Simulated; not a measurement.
# The cluster OsO₃−: geometry, orbitals and charge

What does the cluster OsO₃− look like as a doublet, and where do its frontier electrons sit?

Program: an electronic-structure code, Gaussian basis. Level of theory: UKS PBE0-D4/def2-TZVPD. These are calculated values, not measurements.

Plan: a search for the lowest solution at PBE0-D4/def2-SVP; a single point at PBE0-D4/def2-TZVPD.

**1. The geometry**

The doublet was relaxed beforehand with PBE-D4/def2-TZVPD. At that level it is the lowest of the isomers that a small search found.

4 atoms, charge -1, spin multiplicity 2.

Atoms are counted from 1 here; the program's logs count them from 0.

Bond lengths: Os1–O2 1.740 Å, Os1–O3 1.776 Å, Os1–O4 1.740 Å. Angles: O2–Os1–O3 114.5°, O2–Os1–O4 131.1°, O3–Os1–O4 114.4°.

Os takes a core potential in the def2 sets. No spin-orbit coupling is included. The ion is computed in the gas phase, without counter-ions or solvent.

Bonds by kind at the end (by distance):

| bond | count | shortest (Å) | longest (Å) |
| --- | --- | --- | --- |
| O–Os | 3 | 1.740 | 1.776 |

**2. Searching for the lowest solution, PBE0-D4/def2-SVP**

start.molden holds the orbitals of an earlier run on this state, given as this run's starting guess.

Contents of in.yaml:

```yaml
crystal:
  periodic: [false, false, false]
  atoms:
    - {symbol: Os, position_ang: [-0.000977, -0.034180, 0.076891]}
    - {symbol: O, position_ang: [1.424523, 0.274137, 1.025259]}
    - {symbol: O, position_ang: [0.023913, 0.689177, -1.544658]}
    - {symbol: O, position_ang: [-1.447459, -0.929135, 0.442508]}
basis:
  gaussian: {orbitals: def2-SVP, initial_orbitals: start.molden}
total_charge: -1
magnetization: {spin_polarized: true, initial_magnetization: 1}
hamiltonian: {xc: pbe0, dispersion: d4}
output: {orbitals: {seedname: orbitals}}
```

Run with:

```
$ dft run in.yaml --threads 4 --pin off --events-out ev --progress --plain --max-ram 3916MiB
```

Log:

```text
Functional definition: PBE0
  name "PBE0"
  cite "Adamo & Barone, J. Chem. Phys. 110, 6158 (1999) doi:10.1063/1.478522"
  cite "Perdew, Burke & Ernzerhof, Phys. Rev. Lett. 77, 3865 (1996) doi:10.1103/PhysRevLett.77.3865"
  parent pbe
  parameter a = 0.25
  parameter kappa = 0.804
  parameter beta = 0.06672455060314922
  exchange = (1 - a)*pbe_x(kappa = kappa, mu = beta*pi^2/3) + a*exact_x
  correlation = pbe_c(beta = beta)
694 factors; integrals over basis functions are off by at most 1.1e-3 eV
mean field evaluation 1: about -8544.1787 eV, gradient 5.2e2 eV
mean field evaluation 2: about -8565.3085 eV, gradient 3.8e1 eV
mean field evaluation 4: about -8589.1364 eV, gradient 1.6e1 eV
mean field evaluation 8: about -8598.9797 eV, gradient 6.9e-1 eV
mean field evaluation 16: about -8599.1949 eV, gradient 2.0e-5 eV
mean field evaluation 32: about -8599.1949 eV, gradient 8.6e-3 eV
mean field -8599.19487917 eV, -316.0145830659 hartree, gradient 2.0e-5 eV, S^2 0.756927; 5 other end points of the search recorded, 0 dependent functions left out
reference -8599.19491183 eV, -316.0145842659 hartree; 21, 20 occupied and 53, 54 virtual orbitals, 694 factors
Total energy: -8599.27804590 eV, -316.0176393868 hartree
```

It took 12 s on 4 threads of Intel Xeon at 2.50GHz, shared host.

HOMO -0.52 eV, LUMO 2.64 eV (over both spins); ⟨S²⟩ 0.757 (pure: 0.75).

**3. Single point, PBE0-D4/def2-TZVPD**

in.yaml: that of step 2 with these lines changed.

```diff
@@ -8,3 +8,3 @@
 basis:
-  gaussian: {orbitals: def2-SVP, initial_orbitals: start.molden}
+  gaussian: {orbitals: def2-TZVPD, initial_orbitals: start.molden}
 total_charge: -1
@@ -12,2 +12,3 @@
 hamiltonian: {xc: pbe0, dispersion: d4}
+scf: {omitted_lower_state_checks: [starts]}
 output: {orbitals: {seedname: orbitals}}
```

Launched as before.

Log:

```text
Functional definition: PBE0
  name "PBE0"
  cite "Adamo & Barone, J. Chem. Phys. 110, 6158 (1999) doi:10.1063/1.478522"
  cite "Perdew, Burke & Ernzerhof, Phys. Rev. Lett. 77, 3865 (1996) doi:10.1103/PhysRevLett.77.3865"
  parent pbe
  parameter a = 0.25
  parameter kappa = 0.804
  parameter beta = 0.06672455060314922
  exchange = (1 - a)*pbe_x(kappa = kappa, mu = beta*pi^2/3) + a*exact_x
  correlation = pbe_c(beta = beta)
these checks for a lower state are left out or cut short: starts
975 factors; their error is unknown
mean field evaluation 1: about -8603.6640 eV, gradient 1.2e2 eV
mean field evaluation 2: about -8607.3401 eV, gradient 4.4e0 eV
mean field evaluation 4: about -8607.5573 eV, gradient 2.0e-3 eV
mean field evaluation 8: about -8607.5960 eV, gradient 2.2e-5 eV
mean field -8607.59603034 eV, -316.3233196768 hartree, gradient 7.4e-6 eV, S^2 0.757185; 0 other end points of the search recorded, 0 dependent functions left out
reference -8607.59606668 eV, -316.3233210123 hartree; 21, 20 occupied and 142, 143 virtual orbitals, 975 factors
Total energy: -8607.67920075 eV, -316.3263761332 hartree
Checks for a lower state left out: starts
```

It took 17 s on 4 threads of Intel Xeon at 2.50GHz, shared host.

HOMO -0.88 eV, LUMO 2.23 eV (over both spins); ⟨S²⟩ 0.757 (pure: 0.75).

Mulliken charges, from this run's orbitals:

| atom | value (e) |
| --- | --- |
| Os1 | 0.78 |
| O2 | -0.57 |
| O3 | -0.63 |
| O4 | -0.57 |

Mulliken spin populations:

| atom | value (e) |
| --- | --- |
| Os1 | 0.61 |
| O2 | 0.02 |
| O3 | 0.36 |
| O4 | 0.02 |

Largest Mayer bond orders: Os1–O2 1.59; Os1–O4 1.59; Os1–O3 1.53; O2–O4 0.18.

**4. Results**

```
                                          quantity                     value
                                       point group                       C2v
                      near neighbours of the metal  O 1.74, O 1.78, O 1.74 Å
HOMO, LUMO at PBE0-D4/def2-TZVPD (over both spins)            -0.88, 2.23 eV
                                              ⟨S²⟩                     0.757
charge on the metal (Mulliken, PBE0-D4/def2-TZVPD)                   +0.78 e
                      spin on the metal (Mulliken)                      0.61
```

**Reading.** The metal has 3 near neighbours by the distance rule, from 1.74 to 1.78 Å. No usable vibrations, so a minimum isn't proven. Whether this spin is the lowest isn't tested here.
